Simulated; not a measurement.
# NHS (singlet): from Hartree-Fock to the top rungs at distance N1–S2 = 2.134 Å, cc-pVDZ

How much of the correlation energy of NHS (singlet) does each wave-function method recover here?

The runs use an electronic-structure code, Gaussian basis; cc-pVDZ, core rule «outside noble gas», up to 6 orbitals frozen.

The runs, in order: UHF; CCSD(T) on RHF; CCSD(T) on UHF; BCCD(T) on RHF; CISD; CCSDT(Q) on RHF; CCSDT(Q) on UHF; CASSCF and MRCISD+Q, 2 electrons in 2 orbitals; CASSCF and NEVPT2, 2 electrons in 2 orbitals; CASSCF and MRCISD+Q, 12 electrons in 9 orbitals; CASSCF and NEVPT2, 12 electrons in 9 orbitals.

23 further runs of the same task are left out: 2 for a known fault of the program, 1 for a mislabelled method, 17 that didn't finish, 3 set aside as unsound or not needed.

### Step 1. What is computed

The geometry derives from a PBE0/def2-TZVP stationary point (not a proven minimum). One bond is set to the value named and the two fragments are kept rigid.

3 atoms, charge 0, spin multiplicity 1.

Atoms are counted from 1 here; the program's logs count them from 0.

Bond lengths: N1–H3 1.028 Å.

In the tables R marks a restricted determinant and U an unrestricted one; 'pair' is the active space of 2 electrons in 2 orbitals; 'valence' is the active space of 12 electrons in 9 orbitals; energies count from the table's Hartree-Fock row.

### Step 2. UHF

in.yaml reads:

```yaml
crystal:
  periodic: [false, false, false]
  atoms:
    - {symbol: N, position_ang: [0.000000, -0.167697, 1.436420]}
    - {symbol: S, position_ang: [0.000000, 0.049340, -0.686514]}
    - {symbol: H, position_ang: [0.000000, 0.760752, 1.878660]}
basis:
  gaussian: {orbitals: cc-pVDZ}
magnetization: {spin_polarized: true, initial_magnetization: 0}
hamiltonian: {xc: hf}
output: {orbitals: {seedname: orbitals}}
```

Run with:

```console
$ dft run in.yaml --threads 1 --pin off --events-out ev --progress --plain --max-ram 2393MiB
```

What it wrote:

```text
Functional definition: HF
  name "HF"
  cite "Fock, Z. Phys. 61, 126 (1930) doi:10.1007/BF01340294"
  parent pbe
  exchange = exact_x
  correlation = 0
375 factors; integrals over basis functions are off by at most 1.3e-3 eV
mean field evaluation 1: about -12308.1610 eV, gradient 7.8e0 eV
mean field evaluation 2: about -12308.1923 eV, gradient 7.9e0 eV
mean field evaluation 4: about -12308.5847 eV, gradient 4.0e0 eV
mean field evaluation 8: about -12308.7148 eV, gradient 1.1e0 eV
mean field evaluation 16: about -12309.0702 eV, gradient 2.1e-5 eV
mean field evaluation 32: about -12310.8622 eV, gradient 7.5e-3 eV
mean field evaluation 64: about -12312.0885 eV, gradient 2.6e-5 eV
mean field evaluation 96: about -12312.0780 eV, gradient 1.1e0 eV
mean field evaluation 128: about -12312.0863 eV, gradient 1.5e-1 eV
mean field evaluation 160: about -12312.0506 eV, gradient 9.0e-1 eV
mean field evaluation 192: about -12311.2761 eV, gradient 1.0e0 eV
mean field evaluation 224: about -12306.7279 eV, gradient 2.4e1 eV
mean field evaluation 256: about -12312.0824 eV, gradient 1.8e-1 eV
mean field evaluation 288: about -12308.6668 eV, gradient 1.1e0 eV
mean field evaluation 320: about -12312.0883 eV, gradient 1.0e-2 eV
mean field -12312.08854547 eV, -452.4609086127 hartree, gradient 9.9e-6 eV, S^2 1.519948; 10 other end points of the search recorded, 0 dependent functions left out
reference -12312.08854547 eV, -452.4609086127 hartree; 12, 12 occupied and 25, 25 virtual orbitals, 375 factors
Total energy: -12312.08854547 eV, -452.4609086127 hartree
```

Run time: 1.5 s. Hardware: 1 thread of Arm Neoverse V2, shared host.

From the report: ⟨S²⟩ of the determinant 1.520 (pure singlet: 0.00). The determinant is far from a pure spin state, so its energy mixes those of several spin states (harmless only where they are near-degenerate, as at dissociation).

The unrestricted solution breaks the spin symmetry, so the restricted determinant is unstable here.

### Step 3. CCSD(T) on RHF

in.yaml: that of step 2 with these lines changed.

```diff
@@ -8,4 +8,3 @@
   gaussian: {orbitals: cc-pVDZ}
-magnetization: {spin_polarized: true, initial_magnetization: 0}
-hamiltonian: {xc: hf}
-output: {orbitals: {seedname: orbitals}}
+magnetization: {spin_polarized: false}
+correlation: {method: ccsd_t, electrons: outside_noble_gas}
```

Launched as before.

What it wrote (excerpt; [...] marks lines left out):

```text
Functional definition: HF
  name "HF"
  cite "Fock, Z. Phys. 61, 126 (1930) doi:10.1007/BF01340294"
  parent pbe
[...]
375 factors; integrals over basis functions are off by at most 1.3e-3 eV
[...]
mean field -12309.07023177 eV, -452.3499876301 hartree, gradient 2.8e-6 eV, S^2 0.000000; 9 other end points of the search recorded, 0 dependent functions left out; unrestricted orbitals would lower it
[...]
determinant -12309.07023177 eV, -452.3499876301 hartree, with singles and doubles -12318.85211760 eV, -452.7094653039 hartree
determinant -12307.74322649 eV, -452.3012210855 hartree, with singles and doubles -12316.38667851 eV, -452.6188620884 hartree
determinant -12305.74088138 eV, -452.2276362600 hartree, with singles and doubles -12313.47035426 eV, -452.5116891492 hartree
[...]
unrestricted determinant -12312.08854540 eV, -452.4609086102 hartree, S^2 1.5199
6 core orbitals not correlated: weight in the atoms' cores, before any rotation towards them, 1.000 or more for the frozen orbitals, at most 0.000 for the correlated occupied ones
reference -12309.07023177 eV, -452.3499876301 hartree; 6, 6 occupied and 25, 25 virtual orbitals, 375 factors
second order -7.79605165 eV of doubles, -0.00000000 eV of singles
cycle   1  -9.87927123 eV  change   -9.7e-2 eV  update   1.7e-2
[...]
cycle  14  -9.91110856 eV  change    4.2e-6 eV  update   1.6e-6
perturbative correction -1.51084340 eV, -0.0555224710 hartree
WARN: the results are in doubt because among natural orbitals full CI differs from the method by +0.480 eV
Total energy: -12320.49218373 eV, -452.7697366226 hartree
In doubt: among natural orbitals full CI differs from the method by +0.480 eV
```

Wall time 3 s (1 thread of Arm Neoverse V2, shared host).

From the report: correlation -11.4220 eV; T1 0.168; largest double amplitude 0.38. Mind the lines of doubt at the end of the log.

### Step 4. CCSD(T) on UHF

in.yaml: that of step 3 with these lines changed.

```diff
@@ -8,3 +8,3 @@
   gaussian: {orbitals: cc-pVDZ}
-magnetization: {spin_polarized: false}
+magnetization: {spin_polarized: true, initial_magnetization: 0}
 correlation: {method: ccsd_t, electrons: outside_noble_gas}
```

Same command.

What it wrote (excerpt; [...] marks lines left out):

```text
Functional definition: HF
  name "HF"
  cite "Fock, Z. Phys. 61, 126 (1930) doi:10.1007/BF01340294"
  parent pbe
[...]
375 factors; integrals over basis functions are off by at most 1.3e-3 eV
[...]
mean field -12312.08854548 eV, -452.4609086130 hartree, gradient 2.0e-6 eV, S^2 1.519948; 22 other end points of the search recorded, 0 dependent functions left out
determinant -12312.08854548 eV, -452.4609086130 hartree, with singles and doubles -12319.27936723 eV, -452.7251664382 hartree
determinant -12312.08290805 eV, -452.4607014413 hartree, with singles and doubles -12319.25023395 eV, -452.7240958101 hartree
determinant -12310.20202568 eV, -452.3915802889 hartree, with singles and doubles -12316.91953969 eV, -452.6384443756 hartree
determinant -12309.68925740 eV, -452.3727364025 hartree, with singles and doubles -12317.60394569 eV, -452.6635958324 hartree
[...]
determinant -12312.08854548 eV, -452.4609086130 hartree, with singles and doubles -12319.32634390 eV, -452.7268927990 hartree
determinant -12312.08290805 eV, -452.4607014413 hartree, with singles and doubles -12319.27503817 eV, -452.7250073481 hartree
determinant -12309.07023177 eV, -452.3499876301 hartree, with singles and doubles -12318.98134232 eV, -452.7142142248 hartree
6 core orbitals not correlated: weight in the atoms' cores, before any rotation towards them, 1.000 or more for the frozen orbitals, at most 0.000 for the correlated occupied ones
reference -12312.08854548 eV, -452.4609086130 hartree; 6, 6 occupied and 25, 25 virtual orbitals, 375 factors
second order -5.81960201 eV of doubles, -0.00000000 eV of singles
cycle   1  -7.23780278 eV  change   -4.4e-6 eV  update   5.1e-6
perturbative correction -0.27477127 eV, -0.0100976578 hartree
WARN: the results are in doubt because among natural orbitals full CI differs from the method by -0.109 eV
Total energy: -12319.60111952 eV, -452.7369906169 hartree
In doubt: among natural orbitals full CI differs from the method by -0.109 eV
```

Wall time 10 s (1 thread of Arm Neoverse V2, shared host).

From the report: ⟨S²⟩ of the determinant 1.520 (pure singlet: 0.00); correlation -7.5126 eV; T1 0.064; largest double amplitude 0.14. The determinant is far from a pure spin state, so its energy mixes those of several spin states (harmless only where they are near-degenerate, as at dissociation). Mind the lines of doubt at the end of the log.

### Step 5. BCCD(T) on RHF

in.yaml: that of step 4 with these lines changed.

```diff
@@ -8,3 +8,3 @@
   gaussian: {orbitals: cc-pVDZ}
-magnetization: {spin_polarized: true, initial_magnetization: 0}
-correlation: {method: ccsd_t, electrons: outside_noble_gas}
+magnetization: {spin_polarized: false}
+correlation: {method: bccd_t, electrons: outside_noble_gas}
```

Same command.

What it wrote (excerpt; [...] marks lines left out):

```text
Functional definition: HF
  name "HF"
  cite "Fock, Z. Phys. 61, 126 (1930) doi:10.1007/BF01340294"
  parent pbe
[...]
375 factors; integrals over basis functions are off by at most 1.3e-3 eV
[...]
mean field -12309.07023177 eV, -452.3499876301 hartree, gradient 2.8e-6 eV, S^2 0.000000; 9 other end points of the search recorded, 0 dependent functions left out; unrestricted orbitals would lower it
[...]
determinant -12309.07023177 eV, -452.3499876301 hartree, with singles and doubles -12318.85211760 eV, -452.7094653039 hartree
determinant -12307.74322649 eV, -452.3012210855 hartree, with singles and doubles -12316.38667851 eV, -452.6188620884 hartree
determinant -12305.74088138 eV, -452.2276362600 hartree, with singles and doubles -12313.47035426 eV, -452.5116891492 hartree
[...]
unrestricted determinant -12312.08854540 eV, -452.4609086102 hartree, S^2 1.5199
6 core orbitals not correlated: weight in the atoms' cores, before any rotation towards them, 1.000 or more for the frozen orbitals, at most 0.000 for the correlated occupied ones
reference -12309.07023177 eV, -452.3499876301 hartree; 6, 6 occupied and 25, 25 virtual orbitals, 375 factors
second order -7.79605165 eV of doubles, -0.00000000 eV of singles
cycle   1  -7.82320501 eV  change     2.0e0 eV  update   3.6e-1
[...]
cycle  16  -9.86284258 eV  change   -5.8e-6 eV  update   2.5e-6
perturbative correction -0.87270514 eV, -0.0320713224 hartree
WARN: the results are in doubt because among natural orbitals full CI differs from the method by -0.172 eV
Total energy: -12319.80577949 eV, -452.7445117319 hartree
In doubt: among natural orbitals full CI differs from the method by -0.172 eV
```

Wall time 3.1 s (1 thread of Arm Neoverse V2, shared host).

From the report: correlation -10.7355 eV; largest double amplitude 0.36. The program marks this result as in doubt; its last lines say why.

### Step 6. CISD

in.yaml: that of step 5 with these lines changed.

```diff
@@ -8,3 +8,2 @@
   gaussian: {orbitals: cc-pVDZ}
-magnetization: {spin_polarized: false}
-correlation: {method: bccd_t, electrons: outside_noble_gas}
+correlation: {active_space: {ras: {orbitals: [6, 0, 25], electrons: 12, max_holes: 2, max_particles: 2}, fixed_orbitals: true}}
```

Same command.

What it wrote:

```text
Functional definition: HF
  name "HF"
  cite "Fock, Z. Phys. 61, 126 (1930) doi:10.1007/BF01340294"
  parent pbe
  exchange = exact_x
  correlation = 0
375 factors; integrals over basis functions are off by at most 1.3e-3 eV
mean field evaluation 1: about -12308.1940 eV, gradient 1.1e1 eV
mean field evaluation 2: about -12308.1955 eV, gradient 1.1e1 eV
mean field evaluation 4: about -12308.5836 eV, gradient 5.7e0 eV
mean field evaluation 8: about -12308.7113 eV, gradient 1.5e0 eV
mean field evaluation 16: about -12309.0701 eV, gradient 1.2e-1 eV
mean field evaluation 32: about -12309.0702 eV, gradient 2.1e-2 eV
mean field evaluation 64: about -12307.8453 eV, gradient 8.3e0 eV
mean field evaluation 96: about -12308.5423 eV, gradient 6.3e0 eV
mean field -12309.07023177 eV, -452.3499876301 hartree, gradient 2.8e-6 eV, S^2 0.000000; 8 other end points of the search recorded, 0 dependent functions left out
reference -12309.07023177 eV, -452.3499876301 hartree; 12, 12 occupied and 25, 25 virtual orbitals, 375 factors
state -12317.23014916 eV, -452.6498590633 hartree
Total energy: -12317.23014916 eV, -452.6498590633 hartree
```

Run time: 0.9 s. Hardware: 1 thread of Arm Neoverse V2, shared host.

From the report: 16,725 determinants.

### Step 7. CCSDT(Q) on RHF

in.yaml: that of step 6 with these lines changed.

```diff
@@ -8,2 +8,3 @@
   gaussian: {orbitals: cc-pVDZ}
-correlation: {active_space: {ras: {orbitals: [6, 0, 25], electrons: 12, max_holes: 2, max_particles: 2}, fixed_orbitals: true}}
+magnetization: {spin_polarized: false}
+correlation: {method: ccsdt_q, electrons: outside_noble_gas}
```

Launched as before.

What it wrote (excerpt; [...] marks lines left out):

```text
Functional definition: HF
  name "HF"
  cite "Fock, Z. Phys. 61, 126 (1930) doi:10.1007/BF01340294"
  parent pbe
[...]
685 factors; integrals over basis functions are off by at most 1.3e-7 eV
[...]
mean field -12309.07028032 eV, -452.3499894143 hartree, gradient 2.8e-6 eV, S^2 0.000000; 9 other end points of the search recorded, 0 dependent functions left out; unrestricted orbitals would lower it
[...]
determinant -12309.07028032 eV, -452.3499894143 hartree, with singles and doubles -12318.85216911 eV, -452.7094671967 hartree
determinant -12307.74328278 eV, -452.3012231540 hartree, with singles and doubles -12316.38675388 eV, -452.6188648585 hartree
determinant -12305.74093552 eV, -452.2276382495 hartree, with singles and doubles -12313.47043976 eV, -452.5116922910 hartree
[...]
unrestricted determinant -12312.08859030 eV, -452.4609102602 hartree, S^2 1.5200
6 core orbitals not correlated: weight in the atoms' cores, before any rotation towards them, 1.000 or more for the frozen orbitals, at most 0.000 for the correlated occupied ones
reference -12309.07028032 eV, -452.3499894143 hartree; 6, 6 occupied and 25, 25 virtual orbitals, 685 factors
second order -7.79607840 eV of doubles, -0.00000000 eV of singles
cycle   1  -8.04128029 eV  change   -2.5e-1 eV  update   2.7e-1
[...]
cycle  28  -10.72303029 eV  change    3.5e-7 eV  update   6.1e-7
perturbative correction -0.36844584 eV, -0.0135401348 hartree
WARN: these amplitudes may be one of several solutions (largest doubles amplitude 0.60, level shift 0.00 eV)
Total energy: -12320.16175645 eV, -452.7575936439 hartree
```

It took 7.5 s on 1 thread of Arm Neoverse V2, shared host.

From the report: correlation -11.0915 eV; T1 0.173; largest double amplitude 0.60. The report flags that the cluster equations may have other roots.

### Step 8. CCSDT(Q) on UHF

in.yaml: that of step 7 with these lines changed.

```diff
@@ -8,3 +8,3 @@
   gaussian: {orbitals: cc-pVDZ}
-magnetization: {spin_polarized: false}
+magnetization: {spin_polarized: true, initial_magnetization: 0}
 correlation: {method: ccsdt_q, electrons: outside_noble_gas}
```

Launched as before.

What it wrote (excerpt; [...] marks lines left out):

```text
Functional definition: HF
  name "HF"
  cite "Fock, Z. Phys. 61, 126 (1930) doi:10.1007/BF01340294"
  parent pbe
[...]
685 factors; integrals over basis functions are off by at most 1.3e-7 eV
[...]
mean field -12312.08859032 eV, -452.4609102609 hartree, gradient 2.0e-6 eV, S^2 1.519949; 22 other end points of the search recorded, 0 dependent functions left out
determinant -12312.08859032 eV, -452.4609102609 hartree, with singles and doubles -12319.27942362 eV, -452.7251685106 hartree
determinant -12312.08295398 eV, -452.4607031290 hartree, with singles and doubles -12319.25029042 eV, -452.7240978853 hartree
determinant -12310.20207642 eV, -452.3915821539 hartree, with singles and doubles -12316.91959423 eV, -452.6384463801 hartree
determinant -12309.68931911 eV, -452.3727386702 hartree, with singles and doubles -12317.60401652 eV, -452.6635984354 hartree
[...]
determinant -12312.08295398 eV, -452.4607031290 hartree, with singles and doubles -12319.27509555 eV, -452.7250094570 hartree
determinant -12309.07028032 eV, -452.3499894143 hartree, with singles and doubles -12318.98139874 eV, -452.7142162983 hartree
6 core orbitals not correlated: weight in the atoms' cores, before any rotation towards them, 1.000 or more for the frozen orbitals, at most 0.000 for the correlated occupied ones
reference -12312.08859032 eV, -452.4609102609 hartree; 6, 6 occupied and 25, 25 virtual orbitals, 685 factors
second order -5.81961571 eV of doubles, -0.00000000 eV of singles
cycle   1  -6.55169661 eV  change   -7.3e-1 eV  update   8.8e-2
[...]
cycle  40  -7.72162112 eV  change   -4.3e-7 eV  update   2.0e-7
perturbative correction -0.08488070 eV, -0.0031193083 hartree
WARN: the results are in doubt because among natural orbitals full CI differs from the method by -0.089 eV
Total energy: -12319.89509214 eV, -452.7477939115 hartree
In doubt: among natural orbitals full CI differs from the method by -0.089 eV
```

Wall time 31 s (1 thread of Arm Neoverse V2, shared host); peak memory 0.27 GiB.

From the report: ⟨S²⟩ of the determinant 1.520 (pure singlet: 0.00); correlation -7.8065 eV; T1 0.096; largest double amplitude 0.43. The determinant is far from a pure spin state, so its energy mixes those of several spin states (harmless only where they are near-degenerate, as at dissociation). Mind the lines of doubt at the end of the log.

### Step 9. CASSCF and MRCISD+Q, 2 electrons in 2 orbitals

in.yaml: that of step 8 with these lines changed.

```diff
@@ -8,3 +8,2 @@
   gaussian: {orbitals: cc-pVDZ}
-magnetization: {spin_polarized: true, initial_magnetization: 0}
-correlation: {method: ccsdt_q, electrons: outside_noble_gas}
+correlation: {method: fic_mrcisd_q, electrons: outside_noble_gas, active_space: {window: {electrons: 2, orbitals: 2}}}
```

Same command.

What it wrote (excerpt; [...] marks lines left out):

```text
Functional definition: HF
  name "HF"
  cite "Fock, Z. Phys. 61, 126 (1930) doi:10.1007/BF01340294"
  parent pbe
[...]
375 factors; integrals over basis functions are off by at most 1.3e-3 eV
[...]
mean field -12309.07023177 eV, -452.3499876301 hartree, gradient 2.8e-6 eV, S^2 0.000000; 8 other end points of the search recorded, 0 dependent functions left out; unrestricted orbitals would lower it
reference -12309.07023177 eV, -452.3499876301 hartree; 12, 12 occupied and 25, 25 virtual orbitals, 375 factors
state -12311.44094451 eV, -452.4371097163 hartree
contracted CI cycle   1: correlation 0.00000000 eV, 0.0000000000 hartree, residual 2.34e1 eV
contracted CI cycle   2: correlation -7.06966328 eV, -0.2598053335 hartree, residual 3.91e0 eV
contracted CI cycle   3: correlation -7.31593845 eV, -0.2688557793 hartree, residual 1.13e0 eV
[...]
contracted CI cycle  11: correlation -7.70817253 eV, -0.2832701158 hartree, residual 1.57e-2 eV
contracted CI cycle  12: correlation -7.70817783 eV, -0.2832703104 hartree, residual 8.84e-3 eV
contracted CI cycle  13: correlation -7.70817951 eV, -0.2832703723 hartree, residual 5.58e-3 eV
contracted CI cycle  14: correlation -7.70818008 eV, -0.2832703932 hartree, residual 3.21e-3 eV
contracted CI cycle  15: correlation -7.70818028 eV, -0.2832704004 hartree, residual 1.64e-3 eV
contracted CI cycle  16: correlation -7.70818033 eV, -0.2832704023 hartree, residual 8.41e-4 eV
contracted CI cycle  17: correlation -7.70818034 eV, -0.2832704028 hartree, residual 4.55e-4 eV
contracted CI cycle  18: correlation -7.70818035 eV, -0.2832704029 hartree, residual 2.30e-4 eV
state -12309.55227729 eV, -452.3677024764 hartree; corrected -12319.49569293 eV, -452.7331162611 hartree
state -12311.44094451 eV, -452.4371097163 hartree; corrected -12319.74728395 eV, -452.7423620605 hartree
Total energy: -12319.74728395 eV, -452.7423620605 hartree
```

Run time: 1.6 s. Hardware: 1 thread of Arm Neoverse V2, shared host.

From the report: 4 determinants; active occupations 1.43, 0.57.

### Step 10. CASSCF and NEVPT2, 2 electrons in 2 orbitals

in.yaml: that of step 9 with these lines changed.

```diff
@@ -8,2 +8,2 @@
   gaussian: {orbitals: cc-pVDZ}
-correlation: {method: fic_mrcisd_q, electrons: outside_noble_gas, active_space: {window: {electrons: 2, orbitals: 2}}}
+correlation: {method: sc_nevpt2, electrons: outside_noble_gas, active_space: {window: {electrons: 2, orbitals: 2}}}
```

Launched as before.

What it wrote (excerpt; [...] marks lines left out):

```text
Functional definition: HF
  name "HF"
  cite "Fock, Z. Phys. 61, 126 (1930) doi:10.1007/BF01340294"
  parent pbe
[...]
375 factors; integrals over basis functions are off by at most 1.3e-3 eV
[...]
mean field -12309.07023177 eV, -452.3499876301 hartree, gradient 2.8e-6 eV, S^2 0.000000; 8 other end points of the search recorded, 0 dependent functions left out; unrestricted orbitals would lower it
reference -12309.07023177 eV, -452.3499876301 hartree; 12, 12 occupied and 25, 25 virtual orbitals, 375 factors
state -12311.44094451 eV, -452.4371097163 hartree
state -12311.44094451 eV, -452.4371097163 hartree; corrected -12318.60523106 eV, -452.7003923908 hartree
state -12309.55227729 eV, -452.3677024764 hartree
state -12309.55227729 eV, -452.3677024764 hartree; corrected -12316.26915787 eV, -452.6145432845 hartree
state -12311.44094451 eV, -452.4371097163 hartree; corrected -12318.60523106 eV, -452.7003923908 hartree
Total energy: -12318.60523106 eV, -452.7003923908 hartree
```

It took 1.2 s on 1 thread of Arm Neoverse V2, shared host.

From the report: 4 determinants; active occupations 1.43, 0.57.

[end of part 1 of 2]
